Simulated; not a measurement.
Problem. CoSi₂ (fluorite or antifluorite type, Fm-3m) is relaxed with LDA (plane waves, PAW). What lattice parameters of the conventional cell result?

Solution. a = 5.274 Å.

Problem. Is it a metal or does it have a gap at this level?

Solution. No gap at this level.

Measured, for comparison: a (Å) 5.365 [room temperature; as given in Ganesh Hegde, R. Chris Bowen, Applied Physics Letters (2014), arXiv:1405.1317] against 5.274. The calculation is for a static lattice.

Symmetry was held in the LDA relaxation; of distortions, only those at the zone centre were tested. No spin polarisation was allowed.

Potentials: the earlier of the program's two PAW sets. The files were generated under PBE; for other functionals the program regenerates the frozen cores, and for LDA and PBEsol the local potential too.
